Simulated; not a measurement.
**SiH4 (singlet): one geometry, many settings at distance Si1–H5 = 1.360 Å**

Aim: run SiH4 (singlet) at one geometry under a spread of methods and options, and see what each costs and gives.

Program: an electronic-structure code, Gaussian basis. Level of theory: the settings change from run to run. These are calculated values, not measurements.

18 further runs of the same task are left out: 2 for a mislabelled method, 12 that didn't finish, 4 set aside as unsound or not needed.

### 1 The system

The geometry derives from a PBE0/def2-TZVP stationary point (not a proven minimum). One bond is set to the value named and the two fragments are kept rigid.

5 atoms, charge 0, spin multiplicity 1.

Atoms are counted from 1 here; the program's logs count them from 0.

Bond lengths: Si1–H2 1.485 Å, Si1–H3 1.485 Å, Si1–H4 1.485 Å, Si1–H5 1.360 Å. Angles: H2–Si1–H3 109.5°, H2–Si1–H4 109.5°, H2–Si1–H5 109.5°, H3–Si1–H4 109.5°, H3–Si1–H5 109.5°, H4–Si1–H5 109.5°.

### 2 CCSDT(Q)/B on UHF/cc-pVDZ

The input, in.yaml:

```yaml
crystal:
  periodic: [false, false, false]
  atoms:
    - {symbol: Si, position_ang: [0.002261, -0.002265, -0.002247]}
    - {symbol: H, position_ang: [0.858111, 0.856479, 0.854585]}
    - {symbol: H, position_ang: [-0.857288, -0.856692, 0.855197]}
    - {symbol: H, position_ang: [-0.852470, 0.853270, -0.863394]}
    - {symbol: H, position_ang: [0.788638, -0.789944, -0.783767]}
basis:
  gaussian: {orbitals: cc-pVDZ, point_charges: [{charge: -1.00, position_ang: [3.968, 0.082, -0.538]}]}
magnetization: {spin_polarized: true, initial_magnetization: 0}
correlation: {method: ccsdt_q_b, electrons: outside_noble_gas}
scf: {omitted_lower_state_checks: [cluster_reference]}
```

Command:

```console
dft run in.yaml --threads 1 --pin off --events-out ev --progress --plain --max-ram 2393MiB
```

The program printed:

```text
Functional definition: HF
  name "HF"
  cite "Fock, Z. Phys. 61, 126 (1930) doi:10.1007/BF01340294"
  parent pbe
  exchange = exact_x
  correlation = 0
these checks for a lower state are left out or cut short: cluster_reference
714 factors; integrals over basis functions are off by at most 2.4e-7 eV
mean field evaluation 1: about -7924.4923 eV, gradient 6.9e0 eV
mean field evaluation 2: about -7924.4936 eV, gradient 6.9e0 eV
mean field evaluation 4: about -7925.0601 eV, gradient 2.3e-1 eV
mean field evaluation 8: about -7925.0609 eV, gradient 2.1e-5 eV
mean field -7925.06086733 eV, -291.2406150752 hartree, gradient 6.5e-7 eV, S^2 0.000000; 0 other end points of the search recorded, 0 dependent functions left out
5 core orbitals not correlated: weight in the atoms' cores, before any rotation towards them, 1.000 or more for the frozen orbitals, at most 0.000 for the correlated occupied ones
reference -7925.06086733 eV, -291.2406150752 hartree; 4, 4 occupied and 29, 29 virtual orbitals, 714 factors
second order -3.16606284 eV of doubles, -0.00000000 eV of singles
cycle   1  -3.78903743 eV  change   -6.2e-1 eV  update   5.7e-2
cycle   2  -4.06797425 eV  change   -2.8e-1 eV  update   2.2e-2
cycle   3  -4.08351596 eV  change   -1.6e-2 eV  update   5.9e-3
cycle   4  -4.08621234 eV  change   -2.7e-3 eV  update   2.4e-3
cycle   5  -4.08512737 eV  change    1.1e-3 eV  update   5.1e-4
cycle   6  -4.08475809 eV  change    3.7e-4 eV  update   1.3e-4
cycle   7  -4.08482385 eV  change   -6.6e-5 eV  update   3.3e-5
cycle   8  -4.08482818 eV  change   -4.3e-6 eV  update   8.0e-6
cycle   9  -4.08482519 eV  change    3.0e-6 eV  update   2.5e-6
cycle  10  -4.08482508 eV  change    1.0e-7 eV  update   7.0e-7
perturbative correction -0.00146767 eV, -0.0000539358 hartree
Total energy: -7929.14716008 eV, -291.3907835641 hartree
Checks for a lower state left out: cluster_reference
```

Wall time 3.9 s (1 thread of Intel Xeon 6975P-C, shared host).

From the report: ⟨S²⟩ of the determinant 0.000 (pure singlet: 0.00); correlation -4.0863 eV; T1 0.010; largest double amplitude 0.04.

### 3 MRCISD+Q(2,3)/cc-pVDZ

The input, in.yaml:

```yaml
crystal:
  periodic: [false, false, false]
  atoms:
    - {symbol: Si, position_ang: [0.002261, -0.002265, -0.002247]}
    - {symbol: H, position_ang: [0.858111, 0.856479, 0.854585]}
    - {symbol: H, position_ang: [-0.857288, -0.856692, 0.855197]}
    - {symbol: H, position_ang: [-0.852470, 0.853270, -0.863394]}
    - {symbol: H, position_ang: [0.788638, -0.789944, -0.783767]}
basis:
  gaussian: {orbitals: cc-pVDZ}
correlation: {method: fic_mrcisd_q, electrons: outside_noble_gas, active_space: {window: {electrons: 2, orbitals: 3}, states: [{multiplicity: 1, weights: [1, 1, 1]}, {multiplicity: 3, weights: [1]}], root: 2}}
```

The command is unchanged.

The program printed (excerpt; [...] marks lines left out):

```text
Functional definition: HF
  name "HF"
  cite "Fock, Z. Phys. 61, 126 (1930) doi:10.1007/BF01340294"
  parent pbe
[...]
714 factors; integrals over basis functions are off by at most 2.4e-7 eV
[...]
mean field -7924.94052169 eV, -291.2361924545 hartree, gradient 2.0e-6 eV, S^2 0.000000; 0 other end points of the search recorded, 0 dependent functions left out
reference -7924.94052169 eV, -291.2361924545 hartree; 9, 9 occupied and 29, 29 virtual orbitals, 714 factors
state -7924.42336442 eV, -291.2171872754 hartree
state -7914.40828255 eV, -290.8491398050 hartree
state -7914.34531460 eV, -290.8468257758 hartree
contracted CI cycle   1: correlation 0.00000000 eV, 0.0000000000 hartree, residual 1.58e1 eV
contracted CI cycle   2: correlation -4.13386640 eV, -0.1519167882 hartree, residual 2.66e0 eV
[...]
contracted CI cycle  10: correlation -3.85640359 eV, -0.1417202181 hartree, residual 1.36e-2 eV
contracted CI cycle  11: correlation -3.85641022 eV, -0.1417204615 hartree, residual 6.82e-3 eV
contracted CI cycle  12: correlation -3.85641156 eV, -0.1417205108 hartree, residual 2.67e-3 eV
contracted CI cycle  13: correlation -3.85641175 eV, -0.1417205178 hartree, residual 9.94e-4 eV
contracted CI cycle  14: correlation -3.85641178 eV, -0.1417205190 hartree, residual 4.62e-4 eV
state -7914.94241105 eV, -290.8687686654 hartree; corrected -7919.20268553 eV, -291.0253308648 hartree
state -7924.42336442 eV, -291.2171872754 hartree; corrected -7929.09674682 eV, -291.3889309110 hartree
state -7914.40828255 eV, -290.8491398050 hartree; corrected -7918.89109557 eV, -291.0138801450 hartree
state -7914.34531460 eV, -290.8468257758 hartree; corrected -7918.82608412 eV, -291.0114910185 hartree
state -7915.38599820 eV, -290.8850701926 hartree; corrected -7919.50785965 eV, -291.0365458069 hartree
[...]
Total energy: -7918.82608412 eV, -291.0114910185 hartree
```

Run time: 3.1 s. Hardware: 1 thread of Intel Xeon 6975P-C, shared host.

From the report: 9 determinants; active occupations (of the averaged states) 1.25, 0.50, 0.25.

### 4 CCSD on RHF/cc-pVTZ

in.yaml, as its differences from that of step 3:

```diff
@@ -9,3 +9,6 @@
 basis:
-  gaussian: {orbitals: cc-pVDZ}
-correlation: {method: fic_mrcisd_q, electrons: outside_noble_gas, active_space: {window: {electrons: 2, orbitals: 3}, states: [{multiplicity: 1, weights: [1, 1, 1]}, {multiplicity: 3, weights: [1]}], root: 2}}
+  gaussian: {orbitals: cc-pVTZ}
+magnetization: {spin_polarized: false}
+correlation: {method: ccsd, electrons: valence}
+accuracy: high
+output: {forces: true}
```

Same command.

The program printed (excerpt; [...] marks lines left out):

```text
Functional definition: HF
  name "HF"
  cite "Fock, Z. Phys. 61, 126 (1930) doi:10.1007/BF01340294"
  parent pbe
[...]
1521 factors; integrals over basis functions are off by at most 3.3e-9 eV
[...]
mean field -7925.44294848 eV, -291.2546562984 hartree, gradient 5.2e-9 eV, S^2 0.000000; 0 other end points of the search recorded, 0 dependent functions left out
5 core orbitals not correlated: weight in the atoms' cores, before any rotation towards them, 1.000 or more for the frozen orbitals, at most 0.000 for the correlated occupied ones
reference -7925.44294848 eV, -291.2546562984 hartree; 4, 4 occupied and 81, 81 virtual orbitals, 1521 factors
second order -3.90078393 eV of doubles, -0.00000000 eV of singles
cycle   1  -4.48863097 eV  change   -5.9e-1 eV  update   5.4e-2
[...]
cycle  18  -4.70395348 eV  change   3.1e-10 eV  update  4.5e-10
[...]
Total energy: -7930.14690195 eV, -291.4275234002 hartree
Atom 0 at     0.002261    -0.002265    -0.002247 Å, force    -1.663299     1.666054     1.653025 eV/Å
Atom 1 at     0.858111     0.856479     0.854585 Å, force    -0.047776    -0.005566    -0.005673 eV/Å
Atom 2 at    -0.857288    -0.856692     0.855197 Å, force     0.005626     0.047766    -0.005691 eV/Å
Atom 3 at    -0.852470     0.853270    -0.863394 Å, force     0.005477    -0.005466     0.047811 eV/Å
Atom 4 at     0.788638    -0.789944    -0.783767 Å, force     1.699973    -1.702787    -1.689472 eV/Å
Dipole moment:     0.019418    -0.019450    -0.019298 e Å
```

Wall time 11 s (1 thread of Intel Xeon 6975P-C, shared host); peak memory 0.62 GiB.

From the report: correlation -4.7040 eV; T1 0.011; largest double amplitude 0.03.

### 5 All runs side by side

```csv
level,correlated,functions,energy (eV),time
CCSDT(Q)/B on UHF/cc-pVDZ (beside a point charge),outside noble gas,38,-7929.1472,3.9 s
"MRCISD+Q(2,3)/cc-pVDZ (excited root 2 of an average)",outside noble gas,38,-7918.8261,3.1 s
CCSD on RHF/cc-pVTZ,valence,90,-7930.1469,11 s
```

### 6 What came out

| quantity | value |
| --- | --- |
| runs | 3 |
| quickest | MRCISD+Q(2,3)/cc-pVDZ (excited root 2 of an average), 3.1 s |
| slowest | CCSD on RHF/cc-pVTZ, 11 s |

What this shows: Total energies in different bases, with other cores or another treatment of relativity can't be set against each other. CCSD on RHF/cc-pVTZ took 4 times as long as MRCISD+Q(2,3)/cc-pVDZ (excited root 2 of an average); the jobs differ in more than the method.
